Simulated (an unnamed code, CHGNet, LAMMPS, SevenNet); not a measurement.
## How well does each level of theory give the elastic constant C12 of graphite?

Reference value: 139 ± 36 GPa (measured, temperature not stated, not corrected to a static lattice; as tabulated in Savini et al. (2010), arXiv:1008.3639).

```csv
level (code),value (GPa),cell (Å³/atom),difference (%)
LCBOP C.lcbop (LAMMPS),222,8.76,+60
CHGNet 0.3.0 (CHGNet),194,10.13,+40
SevenNet-0 (SevenNet),216,11.30,+55
LDA (unnamed code),211,8.61,+52
PBEsol (unnamed code),184,9.53,+32
r²SCAN (unnamed code),179,9.22,+29
```

Leaving aside LCBOP C.lcbop, which can be fitted to such values or carry a doubt: Of these levels r²SCAN (+29 %) comes nearest. Farthest off: SevenNet-0 (+55 %), LDA (+52 %). All 5 levels lie above the reference. All levels were run on the same hexagonal graphite structure. The measured value's own uncertainty (± 36 GPa) is nearly as large as the smallest of these differences.

CHGNet's elastic tensor breaks the hexagonal symmetry (C11 is 843 GPa, C22 830 GPa, and C66 is 287 GPa, well below (C11 − C12)/2), so its C12 is uncertain by tens of GPa and its place in the order is not firm.

The measured value isn't corrected to a static lattice, so vibrations enter the comparison.  LDA, PBEsol, r²SCAN: the cell comes from a level without a dispersion term, which matters for the spacing of layers, chains or molecules. Each level is taken at its own relaxed cell. Cutoffs differ between the levels. The unnamed code's density-functional and Hartree–Fock values are scalar-relativistic unless marked +SOC, with PAW data made under PBE.

Empirical potentials (LCBOP C.lcbop) are fitted to chosen data, which need not cover the solid at hand: agreement can be built in, and what lay outside the fit can be far off. Machine-learned potentials (CHGNet 0.3.0, SevenNet-0) are trained on DFT data, which may include these solids.

Differences are worked out from the printed values.

The unnamed code is a first-principles code.
